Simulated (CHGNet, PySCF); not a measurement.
How well does each level of theory give the lattice constant a of rock-salt LiF?

Reference value: 3.972 Å (measured, static lattice: zero-point anharmonic expansion removed, our sources range from 3.964 to 3.974; as tabulated in Mejia-Rodriguez and Trickey (2018), arXiv:1807.09216).

```tsv
level (code)	value (Å)
CHGNet 0.3.0	4.091
PBE (PySCF)	4.066 ± 0.02
Hartree–Fock (PySCF)	3.982 ± 0.02
MP2 (PySCF)	(withheld)
CCSD(T) (PySCF)	4.013 ± 0.02
```

Problem. Complete the blanks.

Solution. 
- MP2 (PySCF), value (Å): 4.033 ± 0.02

Errors against the reference: CHGNet 0.3.0 +3.00 %, PBE +2.37 %, Hartree–Fock +0.25 %, MP2 +1.54 %, CCSD(T) +1.03 %.

Closest of the ranked levels: Hartree–Fock (+0.25 %). Among them CHGNet 0.3.0 (+3.00 %) misses by most. Of the ranked levels only Hartree–Fock lands within 0.5 %. All 5 values lie above the reference, Hartree–Fock's by less than its bar.

MP2 and CCSD(T) were run with the Li 1s shell left out of the correlation, so their misses include what that shell's correlation would change.

A ± on a computed value is a rough bar: the spread of its extrapolation, a floor set from checks against published values, or a statistical error.

Machine-learned potentials (CHGNet 0.3.0) are trained on DFT data: a solid inside that data is no test of them.

Differences are worked out from the printed values.
